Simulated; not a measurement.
# CH₆Si (singlet): correlated methods under varied settings at distance C1–H5 along a hydrogen transfer = 1.306 Å

Aim: run CH₆Si (singlet) at one geometry under a spread of methods and options, and see what each costs and gives.

Computed with an electronic-structure code, Gaussian basis. Level: the settings change from run to run.

2 further runs of the same task are left out: 2 that didn't finish.

**1. The geometry**

The geometry derives from fragments relaxed apart (PBE0/def2-TZVP) and kept rigid, so it is no stationary point. A hydrogen atom is moved between rigid fragments.

8 atoms, charge 0, spin multiplicity 1.

Atoms are counted from 1 here; the program's logs count them from 0.

Bond lengths: C1–H2 1.090 Å, C1–H3 1.090 Å, C1–H4 1.090 Å, C1–H5 1.306 Å, H5–Si6 1.603 Å, Si6–H7 1.526 Å, Si6–H8 1.526 Å. Angles: H2–C1–H3 109.5°, H2–C1–H4 109.5°, H2–C1–H5 109.5°, H3–C1–H4 109.5°, H3–C1–H5 109.5°, H4–C1–H5 109.5°, C1–H5–Si6 180.0°, H5–Si6–H7 113.7°, H5–Si6–H8 113.7°, H7–Si6–H8 91.2°.

Geometry (Å):

```xyz
8
CH6Si
C    -1.92912    0.03819    0.00000
H    -2.29233    1.06550    0.00000
H    -2.29233   -0.47546    0.88967
H    -2.29233   -0.47546   -0.88967
H    -0.62312    0.03819    0.00000
Si    0.97988    0.03819    0.00000
H     1.59206   -0.83609    1.09001
H     1.59206   -0.83609   -1.09001
```

**2. MP2 on RHF/STO-3G**

in.yaml

```yaml
crystal:
  periodic: [false, false, false]
  atoms:
    - {symbol: C, position_ang: [-1.929122, 0.038195, -0.000001]}
    - {symbol: H, position_ang: [-2.292328, 1.065495, 0.000000]}
    - {symbol: H, position_ang: [-2.292328, -0.475456, 0.889668]}
    - {symbol: H, position_ang: [-2.292327, -0.475456, -0.889669]}
    - {symbol: H, position_ang: [-0.623122, 0.038195, 0.000000]}
    - {symbol: Si, position_ang: [0.979878, 0.038195, 0.000000]}
    - {symbol: H, position_ang: [1.592058, -0.836090, 1.090013]}
    - {symbol: H, position_ang: [1.592059, -0.836089, -1.090012]}
basis:
  gaussian: {orbitals: STO-3G}
magnetization: {spin_polarized: false}
correlation: {method: mp2, electrons: all}
```

The run is started by

```
dft run in.yaml --threads 1 --pin off --events-out ev --progress --plain --max-ram 2393MiB
```

Log:

```text
Functional definition: HF
  name "HF"
  cite "Fock, Z. Phys. 61, 126 (1930) doi:10.1007/BF01340294"
  parent pbe
  exchange = exact_x
  correlation = 0
239 factors; integrals over basis functions are off by at most 2.4e-5 eV
mean field evaluation 1: about -8879.1575 eV, gradient 9.6e0 eV
mean field evaluation 2: about -8879.2127 eV, gradient 9.5e0 eV
mean field evaluation 4: about -8879.7075 eV, gradient 5.0e-1 eV
mean field evaluation 8: about -8879.7092 eV, gradient 1.7e-6 eV
mean field -8879.70916748 eV, -326.3232930217 hartree, gradient 1.3e-6 eV, S^2 0.000000; 0 other end points of the search recorded, 0 dependent functions left out; unrestricted orbitals would lower it
mean field evaluation 16: about -8879.9217 eV, gradient 4.5e-1 eV
reference -8879.70916748 eV, -326.3232930217 hartree; 13, 13 occupied and 7, 7 virtual orbitals, 239 factors
second order -2.94845586 eV of doubles, -0.00000000 eV of singles
Total energy: -8882.65762334 eV, -326.4316467761 hartree
```

Run time: 0.15 s. Hardware: 1 thread of Intel Xeon Platinum 8259CL at 2.50GHz, shared host.

**3. HF/cc-pVDZ**

Changes to in.yaml since step 2:

```diff
@@ -12,4 +12,5 @@
 basis:
-  gaussian: {orbitals: STO-3G}
+  gaussian: {orbitals: cc-pVDZ}
 magnetization: {spin_polarized: false}
-correlation: {method: mp2, electrons: all}
+hamiltonian: {xc: hf}
+output: {orbitals: {seedname: orbitals}}
```

Launched as before.

Log:

```text
Functional definition: HF
  name "HF"
  cite "Fock, Z. Phys. 61, 126 (1930) doi:10.1007/BF01340294"
  parent pbe
  exchange = exact_x
  correlation = 0
572 factors; integrals over basis functions are off by at most 1.3e-3 eV
mean field evaluation 1: about -8982.4127 eV, gradient 2.0e1 eV
mean field evaluation 2: about -8982.4140 eV, gradient 2.0e1 eV
mean field evaluation 4: about -8983.8599 eV, gradient 2.4e0 eV
mean field evaluation 8: about -8983.9263 eV, gradient 1.4e-1 eV
mean field -8983.92682833 eV, -330.1532214168 hartree, gradient 6.1e-6 eV, S^2 0.000000; 0 other end points of the search recorded, 0 dependent functions left out
reference -8983.92682833 eV, -330.1532214168 hartree; 13, 13 occupied and 49, 49 virtual orbitals, 572 factors
Total energy: -8983.92682833 eV, -330.1532214168 hartree
```

Run time: 0.87 s. Hardware: 1 thread of Intel Xeon Platinum 8259CL at 2.50GHz, shared host.

**4. CCSD on RHF/cc-pVDZ**

Changes to in.yaml since step 3:

```diff
@@ -12,5 +12,5 @@
 basis:
-  gaussian: {orbitals: cc-pVDZ}
+  gaussian: {orbitals: cc-pVDZ, fitting: {mean_field: def2-universal-jkfit}}
 magnetization: {spin_polarized: false}
-hamiltonian: {xc: hf}
-output: {orbitals: {seedname: orbitals}}
+hamiltonian: {pseudopotentials: {relativity: none}}
+correlation: {method: ccsd, electrons: valence}
```

The command is unchanged.

Log (excerpt; [...] marks lines left out):

```text
Functional definition: HF
  name "HF"
  cite "Fock, Z. Phys. 61, 126 (1930) doi:10.1007/BF01340294"
  parent pbe
[...]
311 factors; integrals over basis functions are off by at most 3.7e-1 eV
[...]
mean field -8983.92767385 eV, -330.1532524890 hartree, gradient 1.2e-6 eV, S^2 0.000000; 0 other end points of the search recorded, 0 dependent functions left out; unrestricted orbitals would lower it
[...]
6 core orbitals not correlated: weight in the atoms' cores, before any rotation towards them, 1.000 or more for the frozen orbitals, at most 0.000 for the correlated occupied ones
reference -8983.92767385 eV, -330.1532524890 hartree; 7, 7 occupied and 49, 49 virtual orbitals, 311 factors
second order -7.28116154 eV of doubles, -0.00000000 eV of singles
cycle   1  -8.19962238 eV  change   -9.2e-1 eV  update   8.3e-2
[...]
cycle  11  -8.61828918 eV  change   -8.5e-6 eV  update   1.2e-5
Total energy: -8992.54596302 eV, -330.4699687746 hartree
```

Run time: 1.2 s. Hardware: 1 thread of Intel Xeon Platinum 8259CL at 2.50GHz, shared host.

From the report: correlation -8.6183 eV; T1 0.019; largest double amplitude 0.11.

**5. CCSDT/STO-3G**

Changes to in.yaml since step 4:

```diff
@@ -12,5 +12,6 @@
 basis:
-  gaussian: {orbitals: cc-pVDZ, fitting: {mean_field: def2-universal-jkfit}}
-magnetization: {spin_polarized: false}
-hamiltonian: {pseudopotentials: {relativity: none}}
-correlation: {method: ccsd, electrons: valence}
+  gaussian: {orbitals: STO-3G}
+magnetization: {spin_polarized: true, initial_magnetization: 0}
+hamiltonian: {xc: {name: B3LYP}}
+correlation: {method: ccsdt, electrons: outside_noble_gas}
+output: {forces: true}
```

Launched as before.

Log (excerpt; [...] marks lines left out):

```text
Functional definition: B3LYP
  name "B3LYP"
  cite "Stephens, Devlin, Chabalowski & Frisch, J. Phys. Chem. 98, 11623 (1994) doi:10.1021/j100096a001"
  cite "Becke, Phys. Rev. A 38, 3098 (1988) doi:10.1103/PhysRevA.38.3098"
  cite "Lee, Yang & Parr, Phys. Rev. B 37, 785 (1988) doi:10.1103/PhysRevB.37.785"
  cite "Vosko, Wilk & Nusair, Can. J. Phys. 58, 1200 (1980) doi:10.1139/p80-159"
[...]
331 factors; integrals over basis functions are off by at most 2.7e-8 eV
[...]
mean field -8904.46169329 eV, -327.2329315674 hartree, gradient 8.0e-6 eV, S^2 0.000000; 2 other end points of the search recorded, 0 dependent functions left out
6 core orbitals not correlated: weight in the atoms' cores, before any rotation towards them, 0.999 or more for the frozen orbitals, at most 0.000 for the correlated occupied ones
[...]
cycle   1  -3.80300419 eV  change   -6.7e-1 eV  update   7.8e-2
[...]
cycle  17  -4.32422139 eV  change    2.3e-7 eV  update   7.8e-8
[...]
Total energy: -8883.78718479 eV, -326.4731573938 hartree
Atom 0 at    -1.929122     0.038195    -0.000001 Å, force     1.852084    -0.611668     0.000000 eV/Å
Atom 1 at    -2.292328     1.065495     0.000000 Å, force     0.078615     0.890487     0.000000 eV/Å
Atom 2 at    -2.292328    -0.475456     0.889668 Å, force    -0.142257    -0.434970     0.754256 eV/Å
Atom 3 at    -2.292327    -0.475456    -0.889669 Å, force    -0.142257    -0.434970    -0.754256 eV/Å
Atom 4 at    -0.623122     0.038195     0.000000 Å, force    -4.436623     0.366483    -0.000000 eV/Å
Atom 5 at     0.979878     0.038195     0.000000 Å, force     4.274447    -0.428305     0.000000 eV/Å
Atom 6 at     1.592058    -0.836090     1.090013 Å, force    -0.742005     0.326471    -0.500717 eV/Å
Atom 7 at     1.592059    -0.836089    -1.090012 Å, force    -0.742005     0.326471     0.500717 eV/Å
Dipole moment:    -0.095549     0.037655     0.000000 e Å
```

Wall time 12 s (1 thread of Intel Xeon Platinum 8259CL at 2.50GHz, shared host).

From the report: ⟨S²⟩ of the determinant 0.000 (pure singlet: 0.00); correlation -4.3242 eV; T1 0.010; largest double amplitude 0.20. The orbitals are Kohn-Sham ones, so correlation energy and T1 don't compare with those on Hartree-Fock orbitals.

**6. All runs side by side**

| level | correlated | functions | energy (eV) | time |
| --- | --- | --- | --- | --- |
| MP2 on RHF/STO-3G | all | 20 | -8882.6576 | 0.15 s |
| HF/cc-pVDZ |  | 62 | -8983.9268 | 0.87 s |
| CCSD on RHF/cc-pVDZ | valence | 62 | -8992.5460 | 1.2 s |
| CCSDT/STO-3G (on B3LYP orbitals) | outside noble gas | 20 | -8883.7872 | 12 s |

**7. Summary of results**

```
quantity                                   value
    runs                                       4
quickest               MP2 on RHF/STO-3G, 0.15 s
 slowest  CCSDT/STO-3G (on B3LYP orbitals), 12 s
```

**Reading.** Total energies in different bases, with other cores or another treatment of relativity can't be set against each other. CCSDT/STO-3G (on B3LYP orbitals) took 83 times as long as MP2 on RHF/STO-3G; the jobs differ in more than the method.
